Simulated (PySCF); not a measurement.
# NH3 (ammonia): r2SCAN/def2-TZVPPD

Aim: the energy change on altering one bond length of NH3 (ammonia) at r2SCAN/def2-TZVPPD, from 2 runs. 

Program for the calculation: PySCF 2.14.0.

3 further runs of the same task are left out: 3 set aside as unsound or not needed.

**Experimental background.**

NIST CCCBDB quotes, for the gas: dipole moment 1.47 D.

The runs below are set against these values where they give the same quantity.

## (1) The structure to begin with

NH3 has 4 atoms, charge 0, and is taken as a singlet. As SMILES, `N`. Geometry: relaxed at PBE0-D4/def2-TZVP.

Bond lengths: N1–H2 1.013 Å, N1–H3 1.013 Å, N1–H4 1.013 Å. Angles: H2–N1–H3 107.1°, H2–N1–H4 107.1°, H3–N1–H4 107.1°.

## (2) A single-point energy at r2SCAN/def2-TZVPPD

Contents of input.py:

```python
from pyscf import gto, dft

mol = gto.M(
    atom='''
N     -0.132111     0.471430     0.209627
H      0.926854    -0.570357     1.415745
H     -1.677094    -0.570584    -0.224707
H      0.882351     0.669492    -1.400665
''',
    max_memory=1860,
    unit='bohr',
    verbose=3,
    basis='def2-tzvppd',
)

calc0 = dft.RKS(mol, xc='r2scan')
calc0.grids.level = 5
calc0.conv_tol = 1e-10
calc0.kernel()
if not calc0.converged:
    calc0 = calc0.newton().run(calc0.mo_coeff, calc0.mo_occ)

etot = calc0.e_tot
print('E = %.10f Eh' % etot)
```

Run with:

```
$ OMP_NUM_THREADS=1 python input.py
```

What it wrote:

```text
converged SCF energy = -56.5498413717786
E = -56.5498413718 Eh
```

Wall time 9.9 s (1 thread of Arm Neoverse V2, shared host); peak memory 0.48 GiB.

## (3) The distorted shape

Contents of run.py:

```python
from pyscf import gto, dft

mol = gto.M(
    atom='''
N     -0.639387     0.372389     1.014845
H      0.419578    -0.669398     2.220963
H     -2.184370    -0.669624     0.580511
H      0.882351     0.669492    -1.400665
''',
    charge=0,
    unit='bohr',
    spin=0,
    verbose=4,
    max_memory=1860,
    basis='def2-tzvppd',
)

mf = dft.RKS(mol, xc='r2scan')
mf.grids.level = 5
mf.conv_tol = 1e-10
mf.kernel()
if not mf.converged:
    mf = mf.newton().run(mf.mo_coeff, mf.mo_occ)

etot = mf.e_tot
print('E = %.10f Eh' % etot)
```

Run with:

```
$ OMP_NUM_THREADS=1 python run.py
```

What it wrote:

```text
PySCF version 2.14.0

[INPUT] num. atoms = 4
[INPUT] num. electrons = 10
[INPUT] charge = 0
[INPUT] spin (= nelec alpha-beta = 2S) = 0
[INPUT] symmetry False subgroup None
[INPUT] Mole.unit = bohr
[INPUT] Symbol           X                Y                Z      unit          X                Y                Z       unit  Magmom
[INPUT]  1 N     -0.338349029359   0.197059772397   0.537032846616 AA   -0.639387000000   0.372389000000   1.014845000000 Bohr   0.0
[INPUT]  2 H      0.222031115803  -0.354230166635   1.175283005897 AA    0.419578000000  -0.669398000000   2.220963000000 Bohr   0.0
[INPUT]  3 H     -1.155918824217  -0.354349760685   0.307193191888 AA   -2.184370000000  -0.669624000000   0.580511000000 Bohr   0.0
[INPUT]  4 H      0.466920041232   0.354279909293  -0.741199998133 AA    0.882351000000   0.669492000000  -1.400665000000 Bohr   0.0

nuclear repulsion = 10.5944769952908
number of shells = 34
number of NR pGTOs = 109
number of NR cGTOs = 88
basis = def2-tzvppd
ecp = {}

******** <class 'pyscf.dft.rks.RKS'> ********
method = RKS
initial guess = minao
damping factor = 0
level_shift factor = 0
DIIS = <class 'pyscf.scf.diis.CDIIS'>
diis_start_cycle = 1
diis_space = 8
diis_damp = 0
SCF conv_tol = 1e-10
SCF conv_tol_grad = None
SCF max_cycles = 50
direct_scf = True
direct_scf_tol = 1e-13
XC library pyscf.dft.libxc version 7.0.0
    S. Lehtola, C. Steigemann, M. J.T. Oliveira, and M. A.L. Marques.,  SoftwareX 7, 1–5 (2018)
XC functionals = r2scan
    J. W. Furness, A. D. Kaplan, J. Ning, J. P. Perdew, and J. Sun.,  J. Phys. Chem. Lett. 11, 8208-8215 (2020)
    J. W. Furness, A. D. Kaplan, J. Ning, J. P. Perdew, and J. Sun.,  J. Phys. Chem. Lett. 11, 9248-9248 (2020)
    J. W. Furness, A. D. Kaplan, J. Ning, J. P. Perdew, and J. Sun.,  J. Phys. Chem. Lett. 11, 8208-8215 (2020)
    J. W. Furness, A. D. Kaplan, J. Ning, J. P. Perdew, and J. Sun.,  J. Phys. Chem. Lett. 11, 9248-9248 (2020)
radial grids:
    Treutler-Ahlrichs [JCP 102, 346 (1995); DOI:10.1063/1.469408] (M4) radial grids

becke partition: Becke, JCP 88, 2547 (1988); DOI:10.1063/1.454033
pruning grids: <function nwchem_prune>
grids dens level: 5
symmetrized grids: False
atomic radii adjust function: <function treutler_atomic_radii_adjust>
small_rho_cutoff = 0
Set gradient conv threshold to 1e-05
Initial guess from minao.
tot grids = 112736
init E= -56.2571185558258
  HOMO = -0.307625764882467  LUMO = -0.083269516023222  gap/eV = 6.10504
cycle= 1 E= -56.4171143197305  delta_E= -0.16  |g|= 0.422  |ddm|= 1.06
  HOMO = -0.122129245764825  LUMO = -0.0157265517080774  gap/eV = 2.89536
cycle= 2 E= -56.2063130359021  delta_E= 0.211  |g|= 0.952  |ddm|= 0.796
  HOMO = -0.238091138079092  LUMO = -0.0648200318860361  gap/eV = 4.71495
cycle= 3 E= -56.4657846299086  delta_E= -0.259  |g|= 0.0344  |ddm|= 0.571
  HOMO = -0.237311071086111  LUMO = -0.0675419231234571  gap/eV = 4.61965
cycle= 4 E= -56.466103934046  delta_E= -0.000319  |g|= 0.0164  |ddm|= 0.0399
  HOMO = -0.237587887138261  LUMO = -0.067100752866402  gap/eV = 4.63919
cycle= 5 E= -56.4661968192829  delta_E= -9.29e-05  |g|= 0.00207  |ddm|= 0.013
  HOMO = -0.237955569163837  LUMO = -0.0677402560731011  gap/eV = 4.63179
cycle= 6 E= -56.4661977918356  delta_E= -9.73e-07  |g|= 0.000723  |ddm|= 0.00239
  HOMO = -0.238029346921714  LUMO = -0.0677088800209233  gap/eV = 4.63466
cycle= 7 E= -56.4661979609614  delta_E= -1.69e-07  |g|= 3.03e-05  |ddm|= 0.000481
  HOMO = -0.238031237016685  LUMO = -0.0677100247120919  gap/eV = 4.63468
cycle= 8 E= -56.4661979613403  delta_E= -3.79e-10  |g|= 5.09e-06  |ddm|= 9.29e-05
  HOMO = -0.238031965694859  LUMO = -0.0677114648349644  gap/eV = 4.63466
cycle= 9 E= -56.4661979613499  delta_E= -9.55e-12  |g|= 1.42e-06  |ddm|= 1.51e-05
  HOMO = -0.23803249523344  LUMO = -0.0677116155205937  gap/eV = 4.63467
Extra cycle  E= -56.4661979613471  delta_E= 2.77e-12  |g|= 3.39e-06  |ddm|= 4.24e-06
converged SCF energy = -56.4661979613471
E = -56.4661979613 Eh
```

Run time: 11 s. Hardware: 1 thread of Arm Neoverse V2, shared host; peak memory 0.48 GiB.

## (4) Results

Level: r2SCAN/def2-TZVPPD.

| quantity | value |
| --- | --- |
| first shape: total energy | -56.54984 Eh |
| first shape: dipole moment | 1.50 D |
| first shape: HOMO energy | -6.44 eV |
| first shape: LUMO energy | 0.56 eV |
| first shape: HOMO–LUMO gap | 7.00 eV |
| distorted shape: total energy | -56.46620 Eh |
| distorted shape: dipole moment | 1.38 D |
| distorted shape: HOMO energy | -6.48 eV |
| distorted shape: LUMO energy | -1.84 eV |
| distorted shape: HOMO–LUMO gap | 4.63 eV |
| energy change with the N1–H4 bond stretched from 1.013 to 1.519 Å | 2.276 eV |

In words: With the N1–H4 bond stretched from 1.013 to 1.519 Å the energy rises by 2.28 eV (220 kJ/mol). The first shape isn't relaxed at this level, so the change isn't measured from a minimum. Experiment gives 1.47 D for the dipole moment (NIST CCCBDB), so the computed value is 0.03 D (1.8 %) too high.
